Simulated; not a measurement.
We consider chalcopyrite CuGaSe2, described by rVV10 (PAW).

Settings: plane-wave cutoff 520 eV, 8×8×8 k mesh, Fermi–Dirac smearing 0.01 eV, no spin polarisation, scalar-relativistic PAW data made under PBE.

Cell (relaxed at this level):

```cif
data_Cu2Ga2Se4
_chemical_formula_sum 'Ga2 Cu2 Se4'
_space_group_name_H-M_alt 'P 1'
_space_group_IT_number 1
_cell_length_a 6.95142
_cell_length_b 6.95142
_cell_length_c 6.95142
_cell_angle_alpha 131.583
_cell_angle_beta 131.583
_cell_angle_gamma 70.888
loop_
_space_group_symop_operation_xyz
  'x, y, z'
loop_
_atom_site_label
_atom_site_type_symbol
_atom_site_fract_x
_atom_site_fract_y
_atom_site_fract_z
_atom_site_occupancy
Ga1 Ga 0.50000 0.50000 0.00000 1
Ga2 Ga 0.25000 0.75000 0.50000 1
Cu1 Cu 0.00000 0.00000 0.00000 1
Cu2 Cu 0.75000 0.25000 0.50000 1
Se1 Se 0.87500 0.88171 0.50671 1
Se2 Se 0.11829 0.62500 0.99329 1
Se3 Se 0.37500 0.36829 0.49329 1
Se4 Se 0.63171 0.12500 0.00671 1
```

Task: What does this level give for the bulk modulus B0, band gap, smallest direct gap on the k points sampled and pressure derivative B′ of the bulk modulus?

Result: 
* **bulk modulus B0**: 59.6 GPa
* **band gap**: 0.06 eV (indirect)
* **smallest direct gap on the k points sampled**: 0.09 eV
* **pressure derivative B′ of the bulk modulus**: 4.8

Measured, for comparison: band gap 1.67 eV (temperature not stated, no zero-point or thermal correction, direct or pseudo-direct at Γ; as tabulated in Ghosh et al. (2024), arXiv:2401.16805).

Note: the bulk modulus comes from volumes at which shape and atoms were relaxed.

Spin–orbit coupling is not included; it can close the smallest gap of 0.06 eV.

The computed numbers hold no vibrational or temperature effects.

Computing time: about 30 core-minutes (a rough figure).

The program is an electronic-structure code.
